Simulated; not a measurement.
In DFT-PBE with PAW potentials, Pt in the fcc (Cu type) structure (Fm-3m) relaxes to a = 3.970 Å. Pt has 12 nearest neighbours from 2.81 Å (cuboctahedral).

Electronic character: metallic (no gap).

The bulk modulus is 248 GPa. The relaxed-ion elastic constants in GPa are C11 = 309, C12 = 218, C44 = 73.8. The elastic constants imply a Debye temperature near 231 K.

Measured, for comparison: a (Å) 3.913 [static lattice; 0 K; as given in Daniel Mejia-Rodriguez, S. B. Trickey, Physical review. B. (2018), arXiv:1807.09216] against 3.970; B₀ (GPa) 289 [static lattice; 0 K; as given in H. Levämäki, M. P. J. Punkkinen, K. Kokko et al., Physical Review B (2014), arXiv:1402.3671] against 248; C11 (GPa) 358 [0 K or low temperature; 0 K; as given in Changle Li, Song Lu, Levente Vitos, Scripta Materialia (2021), arXiv:2102.01972] against 309. The calculation is for a static lattice.

Symmetry was held in the PBE relaxation. The run is not spin-polarised. As this level gives no gap, shear constants depend on the k-mesh and smearing (Fermi–Dirac, 0.1 eV here). On the denser mesh and wider smearing of the elastic run this cell carries a stress of 0.4 GPa. Spin–orbit coupling is left out wherever it is not named.

Potentials: the later of the program's two PAW sets.
